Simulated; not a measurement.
Ge (diamond): measured values beside static-lattice DFT from the program (plane waves, PAW), each functional on its own relaxed cell.

Basis and source of the measured values:
- a, V: static lattice; 0 K; static lattice: zero-point anharmonic expansion removed; as given in Daniel Mejia-Rodriguez, S. B. Trickey, Physical review. B. (2018), arXiv:1807.09216
- B₀: static lattice; 0 K; low-temperature value with the zero-point effect removed; as given in arXiv:2110.11888
- gap: static lattice; measured zero-point renormalisation of 52 meV added back; as given in Anna Miglio, Véronique Brousseau-Couture, Emile Godbout et al., npj Computational Materials (2020), arXiv:2011.12765
- K_Hill, G_Hill: temperature not stated; as given in Cormac Toher, Corey Oses, Jose J. Plata et al., Physical Review Materials (2017), arXiv:1611.05714
- C11, C12, C44: 0 K or low temperature; as given in arXiv:2110.11888

| quantity | measured | LDA | PBE | PBE+D3(BJ) | PBEsol | r²SCAN | r²SCAN+D4 |
|---|---|---|---|---|---|---|---|
| a (Å) | ? | 5.622 | 5.762 | 5.700 | 5.676 | 5.672 | 5.654 |
| V (Å³/atom) | ? | 22.21 | 23.91 | 23.15 | 22.86 | 22.81 | 22.60 |
| B₀ (GPa) | ? | – | – | 62.3 | – | – | 72.8 |
| gap (eV) | ? | 0.00 | 0.00 | 0.00 | 0.00 | 0.37 | 0.46 |
| K_Hill (GPa) | ? | – | – | – | – | – | 73.8 |
| G_Hill (GPa) | ? | – | – | – | – | – | 56.4 |
| C11 (GPa) | ? | – | – | – | – | – | 130 |
| C12 (GPa) | ? | – | – | – | – | – | 45.9 |
| C44 (GPa) | ? | – | – | – | – | – | 68.7 |

Question: Fill in the missing entries.

Answer: 
- a (Å), measured: 5.644
- V (Å³/atom), measured: 22.47
- B₀ (GPa), measured: 77.3
- gap (eV), measured: 0.79
- K_Hill (GPa), measured: 75.8
- G_Hill (GPa), measured: 55.3
- C11 (GPa), measured: 131
- C12 (GPa), measured: 49.0
- C44 (GPa), measured: 68.0

Errors where the measurement is reduced to the static lattice: a: LDA -0.4 %, PBE 2.1 %, PBE+D3(BJ) 1.0 %, PBEsol 0.6 %, r²SCAN 0.5 %, r²SCAN+D4 0.2 %; V: LDA -1.2 %, PBE 6.4 %, PBE+D3(BJ) 3.0 %, PBEsol 1.7 %, r²SCAN 1.5 %, r²SCAN+D4 0.6 %; B₀: PBE+D3(BJ) -19.4 %, r²SCAN+D4 -5.8 %; gap: LDA -100.0 %, PBE -100.0 %, PBE+D3(BJ) -100.0 %, PBEsol -100.0 %, r²SCAN -53.2 %, r²SCAN+D4 -42.0 %.

Where the basis is not the static lattice, differences also hold thermal and zero-point effects, which the calculations leave out.

All cells were relaxed under the symmetry of their starts (and spin orders); stability against distortions was not tested throughout. Spin–orbit coupling is left out wherever it is not named.

Potentials: the earlier of the program's two PAW sets. The files were generated under PBE; for other functionals the program regenerates the frozen cores, and for LDA and PBEsol the local potential too.

The program is a plane-wave DFT code.
